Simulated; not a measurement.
According to PBEsol in a plane-wave PAW code, Nb in the bcc (W type) structure (Im-3m) relaxes to a = 3.270 Å.

Electronic character: metallic (no gap). Gap from PBEsol with spin–orbit coupling: none (metallic).

The bulk modulus is 181 GPa. The relaxed-ion elastic constants in GPa are C11 = 265, C12 = 142, C44 = 15.7. The elastic constants imply a Debye temperature near 233 K.

Measured, for comparison: a (Å) 3.294 [static lattice; 0 K; as given in Daniel Mejia-Rodriguez, S. B. Trickey, Physical review. B. (2018), arXiv:1807.09216] against 3.270; B₀ (GPa) 173 [static lattice; 0 K; as given in Daniel Mejia-Rodriguez, S. B. Trickey, Physical review. B. (2018), arXiv:1807.09216] against 181; C11 (GPa) 253 [0 K or low temperature; 4 K; as given in Rui Wang, Xiaoxiao Ma, Linfeng Zhang et al., Physical Review Materials (2022), arXiv:2209.12322] against 265. The calculation is for a static lattice.

The cell was relaxed with PBEsol under the symmetry of its start. The run is not spin-polarised. As this level gives no gap, shear constants depend on the k-mesh and smearing (Fermi–Dirac, 0.1 eV here). On the denser mesh and wider smearing of the elastic run this cell carries a stress of 0.5 GPa. Spin–orbit coupling is left out wherever it is not named.

Potentials: the earlier of the program's two PAW sets. The files were generated under PBE; for other functionals the program regenerates the frozen cores, and for LDA and PBEsol the local potential too.
